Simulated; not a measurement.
Sc: computed property card

Sc:
```yaml
crystal:
  lattice:
    - [3.22958, 0.00000, 0.00000]
    - [-1.61479, 2.79690, 0.00000]
    - [0.00000, 0.00000, 4.98509]
  atoms:
    - { symbol: Sc, position: [0.33333, 0.66667, 0.75000] }
    - { symbol: Sc, position: [0.66667, 0.33333, 0.25000] }
```

Space group P6_3/mmc (No. 194), hcp (Mg type); conventional cell a = b = 3.230 Å, c = 4.985 Å, α = β = 90.00°, γ = 120.00°.

Method: DFT-LDA with PAW potentials. Structure relaxed to zero pressure with the same functional. Other levels are named where they apply.

Cell and energy:

```yaml
volume_per_atom: 22.51 Å³
density: 3.32 g/cm³
```

Electronic structure:

```yaml
electronic_character: metallic (no gap)
Density of states at the Fermi level: 1.9 states/eV per atom (mean over ±0.08 eV)
```

Measured values beside these (the calculation is for a static lattice, so differences also hold thermal and zero-point effects unless the basis says static lattice):

| quantity | measured | LDA | basis and source |
|---|---|---|---|
| V (Å³/atom) | 24.77 | 22.51 | static lattice; 0 K; as given in K. Lejaeghere, V. Van Speybroeck, G. Van Oost et al., Critical reviews in solid state and materials sciences (2013), arXiv:1204.2733 |

The cell was relaxed with LDA under the symmetry of its start. The run is not spin-polarised. Axis ratios of metals converge slowly with the k-mesh, so a and c are less sure than the volume.

Potentials: the earlier of the program's two PAW sets. The files were generated under PBE; for other functionals the program regenerates the frozen cores, and for LDA and PBEsol the local potential too.
